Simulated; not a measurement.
# PN+ (doublet): one geometry, many settings

What do other methods and options give for PN+ (doublet) at this geometry, and how long do they take?

Program: an electronic-structure code, Gaussian basis. Level of theory: the settings change from run to run. These are calculated values, not measurements.

12 further runs of the same task are left out: 3 that didn't finish, 9 set aside as unsound or not needed. Runs told in other sessions of the task aren't counted.

## (1) The system

The geometry is a PBE0/def2-TZVP stationary point (not a proven minimum) of the parent state, kept for this charge and spin.

2 atoms, charge 1, spin multiplicity 2.

Atoms are counted from 1 here; the program's logs count them from 0.

Bond lengths: N1–P2 1.479 Å.

## (2) BCCD/cc-pVDZ

File in.yaml:

```yaml
crystal:
  periodic: [false, false, false]
  atoms:
    - {symbol: N, position_ang: [0.000000, 0.000000, 0.000000]}
    - {symbol: P, position_ang: [0.000000, 0.000000, 1.479400]}
basis:
  gaussian: {orbitals: cc-pVDZ}
total_charge: 1
magnetization: {spin_polarized: false, initial_magnetization: 1}
hamiltonian: {xc: {name: PBE0}, pseudopotentials: {relativity: scalar}}
correlation: {method: bccd, electrons: outside_noble_gas}
scf: {lower_state_search: off}
```

Launch:

```
> dft run in.yaml --threads 1 --pin off --events-out ev --progress --plain --max-ram 2393MiB
```

What it wrote (excerpt; [...] marks lines left out):

```text
Functional definition: PBE0
  name "PBE0"
  cite "Adamo & Barone, J. Chem. Phys. 110, 6158 (1999) doi:10.1063/1.478522"
  cite "Perdew, Burke & Ernzerhof, Phys. Rev. Lett. 77, 3865 (1996) doi:10.1103/PhysRevLett.77.3865"
  parent pbe
[...]
330 factors; integrals over basis functions are off by at most 8.9e-4 eV
[...]
mean field -10780.82058453 eV, -396.1878489788 hartree, gradient 4.2e-6 eV, S^2 0.750000; 0 other end points of the search recorded, 0 dependent functions left out
6 core orbitals not correlated: weight in the atoms' cores, before any rotation towards them, 1.000 or more for the frozen orbitals, at most 0.000 for the correlated occupied ones
reference -10761.67726004 eV, -395.4843447797 hartree; 5, 4 occupied and 21, 22 virtual orbitals, 330 factors
second order -7.72915191 eV of doubles, -0.33337468 eV of singles
cycle   1  -7.11235250 eV  change    9.5e-1 eV  update   1.5e-1
[...]
cycle  13  -7.75489404 eV  change   -5.3e-6 eV  update   9.1e-6
Total energy: -10769.43215408 eV, -395.7693318792 hartree
Relativity: scalar
Checks for a lower state left out: stability, starts, cluster_reference, orbital_swaps, neighbouring_geometries, increment
```

Wall time 0.87 s (1 thread of Arm Neoverse V1, shared host).

From the report: correlation -7.7549 eV; largest double amplitude 0.11.

## (3) CCSDT on UHF/cc-pVDZ

File in.yaml:

```yaml
crystal:
  periodic: [false, false, false]
  atoms:
    - {symbol: N, position_ang: [0.000000, 0.000000, 0.000000]}
    - {symbol: P, position_ang: [0.000000, 0.000000, 1.479400]}
basis:
  gaussian: {orbitals: cc-pVDZ}
total_charge: 1
magnetization: {spin_polarized: true, initial_magnetization: 1}
correlation: {method: ccsdt, electrons: outside_noble_gas}
```

Launched as before.

What it wrote (excerpt; [...] marks lines left out):

```text
Functional definition: HF
  name "HF"
  cite "Fock, Z. Phys. 61, 126 (1930) doi:10.1007/BF01340294"
  parent pbe
[...]
575 factors; integrals over basis functions are off by at most 1.7e-7 eV
[...]
mean field -10742.24621388 eV, -394.7702670043 hartree, gradient 1.5e-6 eV, S^2 1.429684; 17 other end points of the search recorded, 0 dependent functions left out
determinant -10742.24621388 eV, -394.7702670043 hartree, with singles and doubles -10748.90668300 eV, -395.0150347296 hartree
determinant -10741.86000665 eV, -394.7560741501 hartree, with singles and doubles -10748.35577721 eV, -394.9947893154 hartree
determinant -10738.33721126 eV, -394.6266138075 hartree, with singles and doubles -10743.50588574 eV, -394.8165590912 hartree
determinant -10736.05263239 eV, -394.5426570824 hartree, with singles and doubles -10741.87834001 eV, -394.7567478889 hartree
6 core orbitals not correlated: weight in the atoms' cores, before any rotation towards them, 1.000 or more for the frozen orbitals, at most 0.000 for the correlated occupied ones
reference -10742.24621388 eV, -394.7702670043 hartree; 5, 4 occupied and 21, 22 virtual orbitals, 575 factors
second order -5.24514589 eV of doubles, -0.00000000 eV of singles
cycle   1  -5.64733962 eV  change   -4.0e-1 eV  update   1.2e-1
[...]
cycle  21  -7.11394233 eV  change   -6.5e-7 eV  update   5.7e-7
Total energy: -10749.36015621 eV, -395.0316995627 hartree
```

It took 8 s on 1 thread of Arm Neoverse V1, shared host.

From the report: ⟨S²⟩ of the determinant 1.430 (pure doublet: 0.75); correlation -7.1139 eV; T1 0.104; largest double amplitude 0.14. The determinant of CCSDT (⟨S²⟩ 1.43) is far from a pure spin state, so its energy mixes those of several spin states; high orders of coupled cluster remove much of that, low ones don't.

## (4) CCSDT on UHF/cc-pVDZ

Changes to in.yaml since step 3:

```diff
@@ -9,2 +9,2 @@
 magnetization: {spin_polarized: true, initial_magnetization: 1}
-correlation: {method: ccsdt, electrons: outside_noble_gas}
+correlation: {method: ccsdt, electrons: all}
```

Launched as before.

What it wrote (excerpt; [...] marks lines left out):

```text
Functional definition: HF
  name "HF"
  cite "Fock, Z. Phys. 61, 126 (1930) doi:10.1007/BF01340294"
  parent pbe
[...]
575 factors; integrals over basis functions are off by at most 1.7e-7 eV
[...]
mean field -10742.24621388 eV, -394.7702670043 hartree, gradient 1.5e-6 eV, S^2 1.429684; 17 other end points of the search recorded, 0 dependent functions left out
determinant -10742.24621388 eV, -394.7702670043 hartree, with singles and doubles -10749.12898380 eV, -395.0232041335 hartree
determinant -10741.86000665 eV, -394.7560741501 hartree, with singles and doubles -10748.57698959 eV, -395.0029187202 hartree
determinant -10738.33721126 eV, -394.6266138075 hartree, with singles and doubles -10743.72658015 eV, -394.8246694609 hartree
determinant -10736.05263239 eV, -394.5426570824 hartree, with singles and doubles -10742.09777690 eV, -394.7648120455 hartree
reference -10742.24621388 eV, -394.7702670043 hartree; 11, 10 occupied and 21, 22 virtual orbitals, 575 factors
second order -5.48775245 eV of doubles, -0.00000000 eV of singles
cycle   1  -5.87112249 eV  change   -3.8e-1 eV  update   1.2e-1
[...]
cycle  21  -7.34420576 eV  change   -7.0e-7 eV  update   5.8e-7
Total energy: -10749.59041964 eV, -395.0401615877 hartree
```

Wall time 26 s (1 thread of Arm Neoverse V1, shared host); peak memory 0.31 GiB.

From the report: ⟨S²⟩ of the determinant 1.430 (pure doublet: 0.75); correlation -7.3442 eV; T1 0.068; largest double amplitude 0.14. The determinant of CCSDT (⟨S²⟩ 1.43) is far from a pure spin state, so its energy mixes those of several spin states; high orders of coupled cluster remove much of that, low ones don't.

## (5) CCSDT(Q)/B on UHF/6-31G*

File in.yaml:

```yaml
crystal:
  periodic: [false, false, false]
  atoms:
    - {symbol: N, position_ang: [0.000000, 0.000000, 0.000000]}
    - {symbol: P, position_ang: [0.000000, 0.000000, 1.479400]}
basis:
  gaussian: {orbitals: "6-31G*"}
total_charge: 1
magnetization: {spin_polarized: true, initial_magnetization: 1}
correlation: {method: ccsdt_q_b, electrons: outside_noble_gas}
scf: {lower_state_search: off}
output: {forces: true}
```

The command is unchanged.

What it wrote (excerpt; [...] marks lines left out):

```text
Functional definition: HF
  name "HF"
  cite "Fock, Z. Phys. 61, 126 (1930) doi:10.1007/BF01340294"
  parent pbe
[...]
535 factors; integrals over basis functions are off by at most 1.3e-7 eV
[...]
mean field -10741.70216528 eV, -394.7502735866 hartree, gradient 6.5e-6 eV, S^2 1.429744; 0 other end points of the search recorded, 0 dependent functions left out
6 core orbitals not correlated: weight in the atoms' cores, before any rotation towards them, 1.000 or more for the frozen orbitals, at most 0.000 for the correlated occupied ones
reference -10741.70216528 eV, -394.7502735866 hartree; 5, 4 occupied and 23, 24 virtual orbitals, 535 factors
second order -5.24505779 eV of doubles, -0.00000000 eV of singles
cycle   1  -5.64212488 eV  change   -4.0e-1 eV  update   1.2e-1
[...]
cycle  23  -7.10810306 eV  change   -5.5e-8 eV  update   1.7e-7
perturbative correction -0.05686468 eV, -0.0020897385 hartree
[...]
Total energy: -10748.86713302 eV, -395.0135812947 hartree
Atom 0 at     0.000000     0.000000     0.000000 Å, force    -0.000000     0.000000    -1.904435 eV/Å
Atom 1 at     0.000000     0.000000     1.479400 Å, force     0.000000    -0.000000     1.904435 eV/Å
Dipole moment:    -0.000000    -0.000000     0.366336 e Å
Checks for a lower state left out: starts, cluster_reference, orbital_swaps, neighbouring_geometries, increment
```

It took 52 s on 1 thread of Arm Neoverse V1, shared host; peak memory 0.61 GiB.

From the report: ⟨S²⟩ of the determinant 1.430 (pure doublet: 0.75); correlation -7.1650 eV; T1 0.104; largest double amplitude 0.14. The determinant of CCSDT(Q)/B (⟨S²⟩ 1.43) is far from a pure spin state, so its energy mixes those of several spin states; high orders of coupled cluster remove much of that, low ones don't.

## (6) The runs in one table

```tsv
level	correlated	functions	energy (eV)	time
BCCD/cc-pVDZ (on PBE0 orbitals, relativity set)	outside noble gas	32	-10769.4322	0.87 s
CCSDT on UHF/cc-pVDZ	outside noble gas	32	-10749.3602	8 s
CCSDT on UHF/cc-pVDZ	all	32	-10749.5904	26 s
CCSDT(Q)/B on UHF/6-31G*	outside noble gas	34	-10748.8671	52 s
```

## (7) Results

| quantity | value |
| --- | --- |
| runs | 4 |
| quickest | BCCD/cc-pVDZ (on PBE0 orbitals, relativity set), 0.87 s |
| slowest | CCSDT(Q)/B on UHF/6-31G*, 52 s |

In words: Total energies in different bases, with other cores or another treatment of relativity can't be set against each other. CCSDT(Q)/B on UHF/6-31G* took 60 times as long as BCCD/cc-pVDZ (on PBE0 orbitals, relativity set); the jobs differ in more than the method.
